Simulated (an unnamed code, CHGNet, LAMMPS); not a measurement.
## How well does each level of theory give the lattice parameter a of cubic perovskite BaSnO3?

Reference value: 4.116 Å (measured, temperature not stated, not corrected to a static lattice; as tabulated in Lee et al. (2017), arXiv:1707.09778).

```json
[
 {"level (code)": "ionic model pedone2006 (rigid ions, LAMMPS)", "value (Å)": "4.125"},
 {"level (code)": "CHGNet-r²SCAN", "value (Å)": "4.144"},
 {"level (code)": "LDA (unnamed code)", "value (Å)": "…"},
 {"level (code)": "PBE (unnamed code)", "value (Å)": "…"},
 {"level (code)": "PBE-D3(BJ) (unnamed code)", "value (Å)": "4.149"},
 {"level (code)": "PBE-D4 (unnamed code)", "value (Å)": "4.150"},
 {"level (code)": "rVV10 (unnamed code)", "value (Å)": "…"},
 {"level (code)": "r²SCAN (unnamed code)", "value (Å)": "…"},
 {"level (code)": "r²SCAN-D4 (unnamed code)", "value (Å)": "4.123"},
 {"level (code)": "r²SCAN+rVV10 (unnamed code)", "value (Å)": "4.118"},
 {"level (code)": "HSE06 (unnamed code)", "value (Å)": "4.122"},
 {"level (code)": "PBE0 (unnamed code)", "value (Å)": "4.121"}
]
```

Q: What belongs in the gaps?

A: 
- LDA (unnamed code), value (Å): 4.083
- PBE (unnamed code), value (Å): 4.176
- rVV10 (unnamed code), value (Å): 4.189
- r²SCAN (unnamed code), value (Å): 4.131

Differences against the reference: ionic model pedone2006 +0.22 %, CHGNet-r²SCAN +0.68 %, LDA -0.80 %, PBE +1.46 %, PBE-D3(BJ) +0.80 %, PBE-D4 +0.83 %, rVV10 +1.77 %, r²SCAN +0.36 %, r²SCAN-D4 +0.17 %, r²SCAN+rVV10 +0.05 %, HSE06 +0.15 %, PBE0 +0.12 %.

Leaving aside ionic model pedone2006 (such potentials are often fitted to it): The reference's temperature isn't stated, so close values are not ranked against it. Off by more than 1.25 %, or 1.75 % on the side where a correction would as a rule narrow the miss (bounds picked here): rVV10 (+1.77 %), PBE (+1.46 %).

The measured value isn't corrected to a static lattice, so vibrations enter the comparison. A static lattice is as a rule a little smaller than the measured one.  Cutoffs and k meshes differ between the levels. The unnamed code's density-functional and Hartree–Fock values are scalar-relativistic unless marked +SOC, with PAW data made under PBE.

Empirical potentials (ionic model pedone2006) are fitted to chosen data: where that held the value shown, agreement is built in, and what lay outside the fit can be far off. Machine-learned potentials (CHGNet-r²SCAN) are trained on DFT data: a solid inside that data is no test of them.

Differences are worked out from the printed values.
